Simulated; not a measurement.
# P₃+ (triplet): correlated methods under varied settings, part 2 of 2

Gaussian basis; the settings change from run to run.

### 6 BCCD(T) on UHF/cc-pVDZ

File in.yaml:

```yaml
crystal:
  periodic: [false, false, false]
  atoms:
    - {symbol: P, position_ang: [0.000000, -0.404315, 1.659704]}
    - {symbol: P, position_ang: [0.000000, 0.808631, 0.000000]}
    - {symbol: P, position_ang: [0.000000, -0.404315, -1.659704]}
basis:
  gaussian: {orbitals: cc-pVDZ}
total_charge: 1
magnetization: {spin_polarized: true, initial_magnetization: 2}
correlation: {method: bccd_t, electrons: outside_noble_gas}
```

On the command line:

```console
> dft run in.yaml --threads 1 --pin off --events-out ev --progress --plain --max-ram 2393MiB
```

What it wrote:

```text
Functional definition: HF
  name "HF"
  cite "Fock, Z. Phys. 61, 126 (1930) doi:10.1007/BF01340294"
  parent pbe
  exchange = exact_x
  correlation = 0
579 factors; integrals over basis functions are off by at most 1.1e-3 eV
mean field evaluation 1: about -27804.0276 eV, gradient 9.1e0 eV
mean field evaluation 2: about -27804.4783 eV, gradient 9.1e0 eV
mean field evaluation 4: about -27805.8164 eV, gradient 3.1e0 eV
mean field evaluation 8: about -27806.4262 eV, gradient 4.9e-1 eV
mean field evaluation 16: about -27806.4406 eV, gradient 1.8e-2 eV
mean field evaluation 32: about -27806.4406 eV, gradient 1.5e-5 eV
mean field evaluation 64: about -27807.1548 eV, gradient 1.2e-2 eV
mean field evaluation 96: about -27805.9541 eV, gradient 4.2e-1 eV
mean field evaluation 128: about -27806.4406 eV, gradient 2.9e-6 eV
mean field evaluation 160: about -27806.4406 eV, gradient 1.5e-3 eV
mean field evaluation 192: about -27806.0840 eV, gradient 5.9e-3 eV
mean field evaluation 224: about -27801.7769 eV, gradient 1.6e1 eV
mean field evaluation 256: about -27806.6469 eV, gradient 6.5e-1 eV
mean field evaluation 288: about -27806.7031 eV, gradient 4.0e-3 eV
mean field evaluation 320: about -27806.7027 eV, gradient 2.0e-2 eV
mean field evaluation 352: about -27806.6977 eV, gradient 1.2e-1 eV
mean field evaluation 384: about -27806.7031 eV, gradient 4.8e-4 eV
mean field evaluation 416: about -27806.7030 eV, gradient 1.2e-2 eV
mean field evaluation 448: about -27806.2334 eV, gradient 1.7e-1 eV
mean field evaluation 480: about -27806.1863 eV, gradient 8.3e-1 eV
mean field evaluation 512: about -27806.1958 eV, gradient 1.3e0 eV
mean field evaluation 544: about -27806.0817 eV, gradient 1.6e-1 eV
mean field evaluation 576: about -27804.7899 eV, gradient 5.1e0 eV
mean field evaluation 608: about -27806.6392 eV, gradient 1.4e0 eV
mean field evaluation 640: about -27802.4764 eV, gradient 8.6e0 eV
mean field evaluation 672: about -27803.7858 eV, gradient 5.0e-2 eV
mean field evaluation 704: about -27803.7576 eV, gradient 3.7e0 eV
mean field evaluation 736: about -27806.7031 eV, gradient 1.3e-2 eV
mean field evaluation 768: about -27803.5546 eV, gradient 6.7e0 eV
mean field evaluation 800: about -27802.0223 eV, gradient 8.0e0 eV
mean field evaluation 832: about -27802.2651 eV, gradient 9.3e0 eV
mean field evaluation 864: about -27806.0840 eV, gradient 4.5e-4 eV
mean field evaluation 896: about -27805.3314 eV, gradient 6.5e-3 eV
mean field evaluation 928: about -27804.1632 eV, gradient 9.8e-4 eV
mean field evaluation 960: about -27802.6504 eV, gradient 9.2e0 eV
mean field evaluation 992: about -27803.2195 eV, gradient 1.7e0 eV
mean field -27807.15480915 eV, -1021.8940908698 hartree, gradient 3.5e-6 eV, S^2 3.112291; 20 other end points of the search recorded, 0 dependent functions left out
determinant -27807.15480915 eV, -1021.8940908698 hartree, with singles and doubles -27815.30080603 eV, -1022.1934507336 hartree
determinant -27806.70312323 eV, -1021.8774917183 hartree, with singles and doubles -27815.29108429 eV, -1022.1930934663 hartree
determinant -27806.67471879 eV, -1021.8764478744 hartree, with singles and doubles -27815.31946420 eV, -1022.1941364086 hartree
determinant -27806.44063053 eV, -1021.8678452895 hartree, with singles and doubles -27815.18786789 eV, -1022.1893003335 hartree
determinant -27806.23265339 eV, -1021.8602022707 hartree, with singles and doubles -27814.77195704 eV, -1022.1740158918 hartree
determinant -27806.18792616 eV, -1021.8585585754 hartree, with singles and doubles -27814.93671694 eV, -1022.1800707062 hartree
determinant -27806.08397581 eV, -1021.8547384704 hartree, with singles and doubles -27814.81962617 eV, -1022.1757676998 hartree
determinant -27805.33144359 eV, -1021.8270834214 hartree, with singles and doubles -27813.16436906 eV, -1022.1149381230 hartree
determinant -27804.16322278 eV, -1021.7841520984 hartree, with singles and doubles -27813.02541505 eV, -1022.1098316574 hartree
determinant -27804.01173944 eV, -1021.7785851883 hartree, with singles and doubles -27812.78707016 eV, -1022.1010726441 hartree
determinant -27803.78595275 eV, -1021.7702876806 hartree, with singles and doubles -27812.61402541 eV, -1022.0947133669 hartree
determinant -27807.15480915 eV, -1021.8940908698 hartree, with singles and doubles -27815.33025577 eV, -1022.1945329915 hartree
determinant -27806.70312323 eV, -1021.8774917183 hartree, with singles and doubles -27815.32911177 eV, -1022.1944909503 hartree
determinant -27806.67471879 eV, -1021.8764478744 hartree, with singles and doubles -27815.33667529 eV, -1022.1947689045 hartree
determinant -27806.44063053 eV, -1021.8678452895 hartree, with singles and doubles -27815.20534019 eV, -1022.1899424288 hartree
determinant -27806.23265339 eV, -1021.8602022707 hartree, with singles and doubles -27814.80170849 eV, -1022.1751092373 hartree
determinant -27806.18792616 eV, -1021.8585585754 hartree, with singles and doubles -27815.06203813 eV, -1022.1846761752 hartree
determinant -27806.08397581 eV, -1021.8547384704 hartree, with singles and doubles -27814.82094826 eV, -1022.1758162859 hartree
15 core orbitals not correlated: weight in the atoms' cores, before any rotation towards them, 1.000 or more for the frozen orbitals, at most 0.000 for the correlated occupied ones
reference -27806.67471879 eV, -1021.8764478744 hartree; 8, 6 occupied and 31, 33 virtual orbitals, 579 factors
second order -7.19551666 eV of doubles, -0.00000000 eV of singles
cycle   1  -8.56502142 eV  change    9.7e-2 eV  update   5.2e-2
cycle   2  -8.61059707 eV  change   -4.6e-2 eV  update   1.4e-2
cycle   3  -8.59703126 eV  change    1.4e-2 eV  update   7.1e-3
cycle   4  -8.58964750 eV  change    7.4e-3 eV  update   3.9e-3
cycle   5  -8.58948730 eV  change    1.6e-4 eV  update   2.4e-3
cycle   6  -8.58905195 eV  change    4.4e-4 eV  update   1.4e-3
cycle   7  -8.58886528 eV  change    1.9e-4 eV  update   7.3e-4
cycle   8  -8.58870186 eV  change    1.6e-4 eV  update   4.8e-4
cycle   9  -8.58879054 eV  change   -8.9e-5 eV  update   3.4e-4
cycle  10  -8.58883156 eV  change   -4.1e-5 eV  update   2.5e-4
cycle  11  -8.58883018 eV  change    1.4e-6 eV  update   2.1e-4
cycle  12  -8.58877237 eV  change    5.8e-5 eV  update   1.8e-4
cycle  13  -8.58875543 eV  change    1.7e-5 eV  update   1.8e-4
cycle  14  -8.58871538 eV  change    4.0e-5 eV  update   1.7e-4
cycle  15  -8.58870855 eV  change    6.8e-6 eV  update   1.7e-4
cycle  16  -8.58872707 eV  change   -1.9e-5 eV  update   1.6e-4
cycle  17  -8.58875965 eV  change   -3.3e-5 eV  update   1.5e-4
cycle  18  -8.58881355 eV  change   -5.4e-5 eV  update   1.3e-4
cycle  19  -8.58879131 eV  change    2.2e-5 eV  update   1.0e-4
cycle  20  -8.58880026 eV  change   -9.0e-6 eV  update   7.7e-5
cycle  21  -8.58870316 eV  change    9.7e-5 eV  update   5.0e-5
cycle  22  -8.58873067 eV  change   -2.8e-5 eV  update   3.3e-5
cycle  23  -8.58875213 eV  change   -2.1e-5 eV  update   2.3e-5
cycle  24  -8.58875111 eV  change    1.0e-6 eV  update   1.3e-5
cycle  25  -8.58871705 eV  change    3.4e-5 eV  update   7.6e-6
cycle  26  -8.58873818 eV  change   -2.1e-5 eV  update   5.0e-6
cycle  27  -8.58874246 eV  change   -4.3e-6 eV  update   2.9e-6
perturbative correction -0.61992073 eV, -0.0227816666 hartree
Total energy: -27815.88338198 eV, -1022.2148600046 hartree
```

Run time: 37 s. Hardware: 1 thread of Arm Neoverse V1, shared host.

From the report: ⟨S²⟩ of the determinant 2.406 (pure triplet: 2.00); correlation -9.2087 eV; largest double amplitude 0.10.

### 7 CASSCF(4,8)/def2-SVP

File in.yaml:

```yaml
crystal:
  periodic: [false, false, false]
  atoms:
    - {symbol: P, position_ang: [0.000000, -0.404315, 1.659704]}
    - {symbol: P, position_ang: [0.000000, 0.808631, 0.000000]}
    - {symbol: P, position_ang: [0.000000, -0.404315, -1.659704]}
basis:
  gaussian: {orbitals: def2-SVP, fitting: {mean_field: def2-universal-jkfit}}
total_charge: 1
magnetization: {spin_polarized: false, initial_magnetization: 2}
correlation: {active_space: {window: {electrons: 4, orbitals: 8}}}
```

Launched as before.

What it wrote:

```text
Functional definition: HF
  name "HF"
  cite "Fock, Z. Phys. 61, 126 (1930) doi:10.1007/BF01340294"
  parent pbe
  exchange = exact_x
  correlation = 0
384 factors; integrals over basis functions are off by at most 4.5e-3 eV
mean field evaluation 1: about -27795.4212 eV, gradient 1.1e1 eV
mean field evaluation 2: about -27795.8404 eV, gradient 6.5e0 eV
mean field evaluation 4: about -27796.1024 eV, gradient 6.5e-1 eV
mean field evaluation 8: about -27796.1195 eV, gradient 1.5e-2 eV
mean field evaluation 16: about -27796.1196 eV, gradient 2.4e-5 eV
mean field evaluation 32: about -27796.7301 eV, gradient 2.8e-6 eV
mean field evaluation 64: about -27796.1847 eV, gradient 1.3e0 eV
mean field evaluation 96: about -27794.3527 eV, gradient 6.6e0 eV
mean field evaluation 128: about -27795.9808 eV, gradient 1.7e-6 eV
mean field -27796.86208687 eV, -1021.5158403026 hartree, gradient 2.8e-6 eV, S^2 2.000000; 18 other end points of the search recorded, 0 dependent functions left out
reference -27796.86208687 eV, -1021.5158403026 hartree; 23, 21 occupied and 31, 33 virtual orbitals, 384 factors
state -27798.26248628 eV, -1021.5673040316 hartree
2 active orbitals were swapped for others, from the solution at -27797.91429519 eV, -1021.5545082451 hartree to that at -27798.26248628 eV, -1021.5673040316 hartree; typed "places" are swapped only where nearly empty or full, and so, without "given_window_search", are "orbital_numbers", "shells" and a window whose orbitals a file names under [Active]
Total energy: -27798.26248628 eV, -1021.5673040316 hartree
```

Wall time 27 s (1 thread of Arm Neoverse V1, shared host).

From the report: 784 determinants; active occupations 1.95, 1.00, 0.99, 0.02, 0.01, 0.01, 0.01, 0.01.

### 8 All runs side by side

 † marks a result that the program doubts.

| level | correlated | functions | energy (eV) | time |
| --- | --- | --- | --- | --- |
| MP2 on ROHF/cc-pVDZ | outside noble gas | 54 | -27814.0121 | 5.5 s |
| NEVPT2(4,3)/STO-3G † | all | 27 | -27499.5626 | 5.5 s |
| CASCI(2,5)/6-31G |  | 39 | -27801.4441 | 4.8 s |
| MRCISD+Q(6,4)/6-31G (mean of several states) | outside noble gas | 39 | -27804.4851 | 16 s |
| BCCD(T) on UHF/cc-pVDZ | outside noble gas | 54 | -27815.8834 | 37 s |
| CASSCF(4,8)/def2-SVP |  | 54 | -27798.2625 | 27 s |

### 9 What came out

The summary covers parts 1 to 2.

| quantity | value |
| --- | --- |
| runs | 6 |
| quickest | CASCI(2,5)/6-31G, 4.8 s |
| slowest | BCCD(T) on UHF/cc-pVDZ, 37 s |

Total energies in different bases, with other cores or another treatment of relativity can't be set against each other. BCCD(T) on UHF/cc-pVDZ took 8 times as long as CASCI(2,5)/6-31G; the jobs differ in more than the method.
